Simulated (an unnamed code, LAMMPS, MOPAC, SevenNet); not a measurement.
**Ladder of methods for the elastic constant C13 of wurtzite CdS**

Reference value: 46.2 GPa (measured, temperature not stated, no zero-point or thermal correction; as tabulated in Oses et al. (2018), arXiv:1811.08464).

Problem. What do ionic model grunwald2012, PM7 semi-empirical Hartree-Fock (MOPAC), SevenNet-0, LDA, PBE, PBEsol, r²SCAN, B3LYP (VWN-RPA form), Hartree–Fock give, and how far is each from the reference?

Solution. 
```json
[
 {"level (code)": "ionic model grunwald2012 (rigid ions, LAMMPS)", "value (GPa)": "42.0", "cell (Å³/atom)": "24.71", "difference (%)": "-9.1"},
 {"level (code)": "PM7 semi-empirical Hartree-Fock (MOPAC)", "value (GPa)": "97.5", "cell (Å³/atom)": "25.81", "difference (%)": "+111"},
 {"level (code)": "SevenNet-0", "value (GPa)": "38.1", "cell (Å³/atom)": "26.27", "difference (%)": "-17.5"},
 {"level (code)": "LDA (unnamed code)", "value (GPa)": "50.6", "cell (Å³/atom)": "23.85", "difference (%)": "+9.5"},
 {"level (code)": "PBE (unnamed code)", "value (GPa)": "37.3", "cell (Å³/atom)": "26.03", "difference (%)": "-19.3"},
 {"level (code)": "PBEsol (unnamed code)", "value (GPa)": "45.0", "cell (Å³/atom)": "24.71", "difference (%)": "-2.6"},
 {"level (code)": "r²SCAN (unnamed code)", "value (GPa)": "44.6", "cell (Å³/atom)": "25.40", "difference (%)": "-3.5"},
 {"level (code)": "B3LYP (VWN-RPA form) (unnamed code)", "value (GPa)": "35.7", "cell (Å³/atom)": "26.63", "difference (%)": "-23"},
 {"level (code)": "Hartree–Fock (unnamed code)", "value (GPa)": "37.5", "cell (Å³/atom)": "27.52", "difference (%)": "-18.8"}
]
```

The reference's temperature isn't stated, so close values are not ranked against it. Off by more than 25 %, or 35 % on the side where a correction would as a rule narrow the miss (bounds picked here): PM7 semi-empirical Hartree-Fock (MOPAC) (+111 %).

The reference isn't brought to a static lattice, while the calculations are for one, so the differences are not the levels' errors alone.  PM7 semi-empirical Hartree-Fock (MOPAC): the method was fitted mainly to molecules. PM7 semi-empirical Hartree-Fock (MOPAC): the run uses a supercell at the zone centre in place of a k mesh. Each level is taken at its own relaxed cell. Cutoffs and k meshes differ between the levels. The unnamed code's density-functional and Hartree–Fock values are scalar-relativistic unless marked +SOC, with PAW data made under PBE.

Empirical potentials (ionic model grunwald2012) are fitted to chosen data: where that held the value shown, agreement is built in, and what lay outside the fit can be far off. Machine-learned potentials (SevenNet-0) are trained on DFT data: a solid inside that data is no test of them.

Differences are worked out from the printed values.

The unnamed code is a quantum-chemistry and plane-wave program.
